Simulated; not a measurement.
SrTiO₃, first-principles data

SrTiO₃:
```yaml
crystal:
  lattice:
    - [3.89444, 0.00000, 0.00000]
    - [0.00000, 3.89444, 0.00000]
    - [0.00000, 0.00000, 3.89444]
  atoms:
    - { symbol: Sr, position: [0.00000, 0.00000, 0.00000] }
    - { symbol: Ti, position: [0.50000, 0.50000, 0.50000] }
    - { symbol: O, position: [0.00000, 0.50000, 0.50000] }
    - { symbol: O, position: [0.50000, 0.50000, 0.00000] }
    - { symbol: O, position: [0.50000, 0.00000, 0.50000] }
```

Space group Pm-3m (No. 221), cubic perovskite; conventional cell a = 3.8944 Å, b = 3.8944 Å, c = 3.8944 Å, α = 90.00°, β = 90.00°, γ = 90.00°.

Method: HSE06 in a plane-wave PAW code. The cell and atoms are relaxed at this level. Other levels are named where they apply.

**Cell and energy**

```yaml
volume_per_atom: 11.81 Å³
density: 5.16 g/cm³
```

**Electronic structure**

```yaml
band_gap: 3.36 eV (indirect)
valence_band_maximum: at R
conduction_band_minimum: at Γ
smallest_direct_gap_on_the_standard_path: 3.73 eV
Gap with spin–orbit coupling: 3.33 eV (at the special points and the edges found without it)
```

**Mechanics**

```yaml
Bulk modulus (Birch–Murnaghan fit): 193 GPa
Pressure derivative B′: 4.3
```

**Charges**

```yaml
bader_charges: Sr +1.64, Ti +2.42, O -1.35 e
```

Measured values beside these (the calculation is for a static lattice, so differences also hold thermal and zero-point effects unless the basis says static lattice):

```tsv
quantity	measured	HSE06	basis and source
gap (eV)	3.59	3.36 (3.33 with spin–orbit coupling)	indirect; static lattice; as given in Anna Miglio, Véronique Brousseau-Couture, Emile Godbout et al., npj Computational Materials (2020), arXiv:2011.12765
a (Å)	3.890	3.894	0 K or low temperature; 0 K; cubic phase extrapolated to 0 K; as given in D. I. Bilc, R. Orlando, R. Shaltaf et al., Physical Review B (2008), arXiv:0805.0753
```

The cell was relaxed with HSE06 under the symmetry of its start. No spin polarisation was allowed. The hybrid was solved on a coarse mesh, the path and, where they were found, the r²SCAN edge points; its band edges are the extreme levels among these. Spin–orbit coupling is left out wherever it is not named.

Potentials: the later of the program's two PAW sets.
